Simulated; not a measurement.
Property card for Ca

Ca:
```
CELL_PARAMETERS angstrom
      0.00000     2.71743     2.71743
      2.71743     0.00000     2.71743
      2.71743     2.71743     0.00000
ATOMIC_POSITIONS crystal
  Ca 0.00000 0.00000 0.00000
```

Space group Fm-3m (No. 225), fcc (Cu type); conventional cell a = b = c = 5.4349 Å, α = β = γ = 90.00°.

Method: the unnamed program at the PBE+D3(BJ) level (PAW). Structure relaxed to zero pressure with the same functional. Other levels are named where they apply.

### Cell and energy

```yaml
volume_per_atom: 40.13 Å³
density: 1.66 g/cm³
```

### Electronic structure

```yaml
electronic_character: metallic (no gap)
Density of states at the Fermi level: 1.5 states/eV per atom (mean over ±0.08 eV)
```

### Mechanics

```yaml
Bulk modulus (Birch–Murnaghan fit): 18.3 GPa
Pressure derivative B′: 3.0
Elastic constants (relaxed ions, GPa): C11 = 23.3, C12 = 16.2, C44 = 16.9
mechanical_stability: stable (all eigenvalues of C positive)
hill_bulk_and_shear_moduli: 18.5 and 9.2 GPa
Young's modulus: 23.6 GPa
Poisson's ratio: 0.29
debye_temperature_from_the_elastic_constants: 228 K
```

Measured values beside these (the calculation is for a static lattice, so differences also hold thermal and zero-point effects unless the basis says static lattice):

```tsv
quantity	measured	PBE+D3(BJ)	basis and source
a (Å)	5.553	5.435	static lattice; 0 K; as given in Gábor I. Csonka, John P. Perdew, Adrienn Ruzsinszky et al., Physical Review B (2009), arXiv:0903.4037
B₀ (GPa)	18.6	18.3	static lattice; 0 K; corrected for temperature and zero-point phonon effects; sources disagree; as given in H. Levämäki, M. P. J. Punkkinen, K. Kokko et al., Physical Review B (2014), arXiv:1402.3671
C44 (GPa)	16.0	16.9	temperature not stated; as given in Travis E. Jones, Mark E. Eberhart, Dennis P. Clougherty, Physical Review Letters (2010), arXiv:1012.0803
```

The cell was relaxed with PBE+D3(BJ) under the symmetry of its start. The pairwise dispersion correction was not fitted to metals. As this level gives no gap, shear constants depend on the k-mesh and smearing (Fermi–Dirac, 0.1 eV here).

Potentials: the later of the program's two PAW sets.
